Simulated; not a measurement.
# SiH₃O+ (singlet): one geometry, many settings

Aim: run SiH₃O+ (singlet) at one geometry under a spread of methods and options, and see what each costs and gives.

Computed with an electronic-structure code, Gaussian basis. Level: the settings change from run to run.

26 further runs of the same task are left out: 1 for a known fault of the program, 8 that didn't finish, 17 set aside as unsound or not needed.

## (1) What is computed

The geometry is a PBE0/def2-TZVP stationary point (not a proven minimum) of the parent state, kept for this charge and spin.

5 atoms, charge 1, spin multiplicity 1.

Atoms are counted from 1 here; the program's logs count them from 0.

Bond lengths: Si1–O2 1.652 Å, Si1–H3 1.497 Å, Si1–H4 1.487 Å, O2–H5 0.958 Å. Angles: O2–Si1–H3 111.3°, O2–Si1–H4 105.6°, H3–Si1–H4 110.5°, Si1–O2–H5 117.3°.

## (2) CCSD on RHF/STO-3G

Input file in.yaml:

```yaml
crystal:
  periodic: [false, false, false]
  atoms:
    - {symbol: Si, position_ang: [-0.086624, -0.032276, 0.579137]}
    - {symbol: O, position_ang: [0.088491, 0.099651, -1.058633]}
    - {symbol: H, position_ang: [0.642493, -1.228094, 1.108382]}
    - {symbol: H, position_ang: [0.485976, 1.218586, 1.144898]}
    - {symbol: H, position_ang: [-0.119403, -0.672933, -1.586426]}
basis:
  gaussian: {orbitals: STO-3G}
total_charge: 1
magnetization: {spin_polarized: false}
correlation: {method: ccsd, electrons: valence}
scf: {lower_state_search: full}
```

Command:

```sh
$ dft run in.yaml --threads 1 --pin off --events-out ev --progress --plain --max-ram 2393MiB
```

The program printed (excerpt; [...] marks lines left out):

```text
Functional definition: HF
  name "HF"
  cite "Fock, Z. Phys. 61, 126 (1930) doi:10.1007/BF01340294"
  parent pbe
[...]
201 factors; integrals over basis functions are off by at most 4.6e-5 eV
[...]
mean field -9821.42499493 eV, -360.9307113626 hartree, gradient 2.0e-6 eV, S^2 0.000000; 0 other end points of the search recorded, 0 dependent functions left out; unrestricted orbitals would lower it
6 core orbitals not correlated: weight in the atoms' cores, before any rotation towards them, 1.000 or more for the frozen orbitals, at most 0.000 for the correlated occupied ones
reference -9821.42499493 eV, -360.9307113626 hartree; 6, 6 occupied and 5, 5 virtual orbitals, 201 factors
second order -2.69263903 eV of doubles, -0.00000000 eV of singles
cycle   1  -2.98572900 eV  change   -2.9e-1 eV  update   1.3e-1
[...]
cycle  14  -3.48663758 eV  change   -2.3e-6 eV  update   8.9e-7
WARN: the results are in doubt because among natural orbitals full CI differs from the method by -0.136 eV
Total energy: -9824.91163251 eV, -361.0588429303 hartree
In doubt: among natural orbitals full CI differs from the method by -0.136 eV
```

Wall time 0.18 s (1 thread of Arm Neoverse V1, shared host).

From the report: correlation -3.4866 eV; T1 0.045; largest double amplitude 0.15. The program marks this result as in doubt; its last lines say why.

## (3) MP2 on RHF/cc-pVDZ

Changes to in.yaml since step 2:

```diff
@@ -9,6 +9,6 @@
 basis:
-  gaussian: {orbitals: STO-3G}
+  gaussian: {orbitals: cc-pVDZ}
 total_charge: 1
 magnetization: {spin_polarized: false}
-correlation: {method: ccsd, electrons: valence}
-scf: {lower_state_search: full}
+correlation: {method: mp2, electrons: outside_noble_gas}
+output: {forces: true}
```

Same command.

The program printed (excerpt; [...] marks lines left out):

```text
Functional definition: HF
  name "HF"
  cite "Fock, Z. Phys. 61, 126 (1930) doi:10.1007/BF01340294"
  parent pbe
[...]
440 factors; integrals over basis functions are off by at most 1.1e-3 eV
[...]
mean field -9938.50686724 eV, -365.2333908091 hartree, gradient 2.4e-6 eV, S^2 0.000000; 0 other end points of the search recorded, 0 dependent functions left out
6 core orbitals not correlated: weight in the atoms' cores, before any rotation towards them, 1.000 or more for the frozen orbitals, at most 0.000 for the correlated occupied ones
reference -9938.50686724 eV, -365.2333908091 hartree; 6, 6 occupied and 35, 35 virtual orbitals, 440 factors
second order -7.61246249 eV of doubles, -0.00000000 eV of singles
[...]
Total energy: -9946.11932973 eV, -365.5131436456 hartree
Atom 0 at    -0.086624    -0.032276     0.579137 Å, force     3.621267     0.413295    -0.973188 eV/Å
Atom 1 at     0.088491     0.099651    -1.058633 Å, force    -1.122633     0.594345     1.334087 eV/Å
Atom 2 at     0.642493    -1.228094     1.108382 Å, force    -1.299014    -0.373779     0.231141 eV/Å
Atom 3 at     0.485976     1.218586     1.144898 Å, force    -1.168587     0.183508     0.224036 eV/Å
Atom 4 at    -0.119403    -0.672933    -1.586426 Å, force    -0.031034    -0.817369    -0.816077 eV/Å
Dipole moment:    -0.330572    -0.339530     0.408424 e Å
```

It took 0.54 s on 1 thread of Arm Neoverse V1, shared host.

## (4) BCCD on RHF/STO-3G

Changes to in.yaml since step 3:

```diff
@@ -9,6 +9,6 @@
 basis:
-  gaussian: {orbitals: cc-pVDZ}
+  gaussian: {orbitals: STO-3G}
 total_charge: 1
 magnetization: {spin_polarized: false}
-correlation: {method: mp2, electrons: outside_noble_gas}
+correlation: {method: bccd, electrons: all}
 output: {forces: true}
```

The command is unchanged.

The program printed (excerpt; [...] marks lines left out):

```text
Functional definition: HF
  name "HF"
  cite "Fock, Z. Phys. 61, 126 (1930) doi:10.1007/BF01340294"
  parent pbe
[...]
201 factors; integrals over basis functions are off by at most 4.6e-5 eV
[...]
mean field -9821.42499493 eV, -360.9307113626 hartree, gradient 2.0e-6 eV, S^2 0.000000; 0 other end points of the search recorded, 0 dependent functions left out; unrestricted orbitals would lower it
reference -9821.42499493 eV, -360.9307113626 hartree; 12, 12 occupied and 5, 5 virtual orbitals, 201 factors
second order -2.78805473 eV of doubles, -0.00000000 eV of singles
cycle   1  -3.03876471 eV  change   -2.5e-1 eV  update   1.3e-1
[...]
cycle  14  -3.51602492 eV  change   -7.6e-6 eV  update   2.5e-6
WARN: the results are in doubt because among natural orbitals full CI differs from the method by -0.143 eV
[...]
Total energy: -9824.94101984 eV, -361.0599228950 hartree
Atom 0 at    -0.086624    -0.032276     0.579137 Å, force     3.096352     0.210585    -0.531543 eV/Å
Atom 1 at     0.088491     0.099651    -1.058633 Å, force    -0.183033     3.330602     2.868821 eV/Å
Atom 2 at     0.642493    -1.228094     1.108382 Å, force    -1.252564     0.060462    -0.100091 eV/Å
Atom 3 at     0.485976     1.218586     1.144898 Å, force    -1.018992    -0.223265    -0.086918 eV/Å
Atom 4 at    -0.119403    -0.672933    -1.586426 Å, force    -0.641763    -3.378384    -2.150269 eV/Å
Dipole moment:    -0.251735    -0.329360     0.156762 e Å
In doubt: among natural orbitals full CI differs from the method by -0.143 eV
```

Run time: 0.45 s. Hardware: 1 thread of Arm Neoverse V1, shared host.

From the report: correlation -3.5160 eV; largest double amplitude 0.16. Mind the lines of doubt at the end of the log.

## (5) BCCD on RHF/def2-SVPD

Changes to in.yaml since step 4:

```diff
@@ -9,6 +9,7 @@
 basis:
-  gaussian: {orbitals: STO-3G}
+  gaussian: {orbitals: def2-SVPD}
 total_charge: 1
 magnetization: {spin_polarized: false}
-correlation: {method: bccd, electrons: all}
+correlation: {method: bccd, electrons: outside_noble_gas}
+scf: {lower_state_search: off}
 output: {forces: true}
```

The command is unchanged.

The program printed (excerpt; [...] marks lines left out):

```text
Functional definition: HF
  name "HF"
  cite "Fock, Z. Phys. 61, 126 (1930) doi:10.1007/BF01340294"
  parent pbe
[...]
688 factors; integrals over basis functions are off by at most 1.0e-3 eV
[...]
mean field -9934.60182395 eV, -365.0898831150 hartree, gradient 1.5e-6 eV, S^2 0.000000; 0 other end points of the search recorded, 0 dependent functions left out
6 core orbitals not correlated: weight in the atoms' cores, before any rotation towards them, 1.000 or more for the frozen orbitals, at most 0.000 for the correlated occupied ones
reference -9934.60182395 eV, -365.0898831150 hartree; 6, 6 occupied and 59, 59 virtual orbitals, 688 factors
second order -7.88390347 eV of doubles, -0.00000000 eV of singles
cycle   1  -8.08254493 eV  change   -2.0e-1 eV  update   9.5e-2
[...]
cycle  13  -8.42922133 eV  change    4.6e-6 eV  update   4.4e-6
[...]
Total energy: -9943.03104527 eV, -365.3996512852 hartree
Atom 0 at    -0.086624    -0.032276     0.579137 Å, force     3.611758     0.563740    -1.308168 eV/Å
Atom 1 at     0.088491     0.099651    -1.058633 Å, force    -1.260981     0.126977     1.662641 eV/Å
Atom 2 at     0.642493    -1.228094     1.108382 Å, force    -1.271825    -0.380859     0.188176 eV/Å
Atom 3 at     0.485976     1.218586     1.144898 Å, force    -1.150833     0.188690     0.229915 eV/Å
Atom 4 at    -0.119403    -0.672933    -1.586426 Å, force     0.071882    -0.498549    -0.772564 eV/Å
Dipole moment:    -0.319303    -0.330520     0.462101 e Å
Checks for a lower state left out: starts, cluster_reference, orbital_swaps, neighbouring_geometries, increment
```

Run time: 5.5 s. Hardware: 1 thread of Arm Neoverse V1, shared host; peak memory 0.27 GiB.

From the report: correlation -8.4292 eV; largest double amplitude 0.05.

## (6) CISD/cc-pVDZ

Changes to in.yaml since step 5:

```diff
@@ -9,7 +9,6 @@
 basis:
-  gaussian: {orbitals: def2-SVPD}
+  gaussian: {orbitals: cc-pVDZ}
 total_charge: 1
-magnetization: {spin_polarized: false}
-correlation: {method: bccd, electrons: outside_noble_gas}
-scf: {lower_state_search: off}
+correlation: {active_space: {ras: {orbitals: [12, 0, 35], electrons: 24, max_holes: 2, max_particles: 2}, fixed_orbitals: true}}
+accuracy: high
 output: {forces: true}
```

Same command.

The program printed (excerpt; [...] marks lines left out):

```text
Functional definition: HF
  name "HF"
  cite "Fock, Z. Phys. 61, 126 (1930) doi:10.1007/BF01340294"
  parent pbe
[...]
1014 factors; integrals over basis functions are off by at most 3.7e-9 eV
[...]
mean field -9938.50694145 eV, -365.2333935365 hartree, gradient 8.8e-8 eV, S^2 0.000000; 0 other end points of the search recorded, 0 dependent functions left out
reference -9938.50694145 eV, -365.2333935365 hartree; 12, 12 occupied and 35, 35 virtual orbitals, 1014 factors
state -9946.28726598 eV, -365.5193151892 hartree
[...]
Total energy: -9946.28726598 eV, -365.5193151892 hartree
Atom 0 at    -0.086624    -0.032276     0.579137 Å, force     3.786673     0.503918    -1.312220 eV/Å
Atom 1 at     0.088491     0.099651    -1.058633 Å, force    -1.303878     0.120364     1.476944 eV/Å
Atom 2 at     0.642493    -1.228094     1.108382 Å, force    -1.345737    -0.347441     0.211018 eV/Å
Atom 3 at     0.485976     1.218586     1.144898 Å, force    -1.214598     0.151048     0.236761 eV/Å
Atom 4 at    -0.119403    -0.672933    -1.586426 Å, force     0.077540    -0.427889    -0.612502 eV/Å
Dipole moment:    -0.344549    -0.346492     0.452296 e Å
```

Run time: 27 s. Hardware: 1 thread of Arm Neoverse V1, shared host; peak memory 0.32 GiB.

From the report: 255,781 determinants.

## (7) All runs side by side

Where basis and cores are those of an earlier RCCSDT(Q)/cc-pVDZ run (-9946.9777 eV), and the state is the same kind, the miss against it is given. † marks a result that the program doubts.

| level | correlated | functions | energy (eV) | from RCCSDT(Q) (meV) | time |
| --- | --- | --- | --- | --- | --- |
| CCSD on RHF/STO-3G † | valence | 17 | -9824.9116 |  | 0.18 s |
| MP2 on RHF/cc-pVDZ | outside noble gas | 47 | -9946.1193 | 858.4 | 0.54 s |
| BCCD on RHF/STO-3G † | all | 17 | -9824.9410 |  | 0.45 s |
| BCCD on RHF/def2-SVPD | outside noble gas | 71 | -9943.0310 |  | 5.5 s |
| CISD/cc-pVDZ | all | 47 | -9946.2873 |  | 27 s |

## (8) What came out

```
quantity                         value
    runs                             5
quickest  CCSD on RHF/STO-3G †, 0.18 s
 slowest            CISD/cc-pVDZ, 27 s
```

Total energies in different bases, with other cores or another treatment of relativity can't be set against each other. CISD/cc-pVDZ took 150 times as long as CCSD on RHF/STO-3G †; the jobs differ in more than the method.
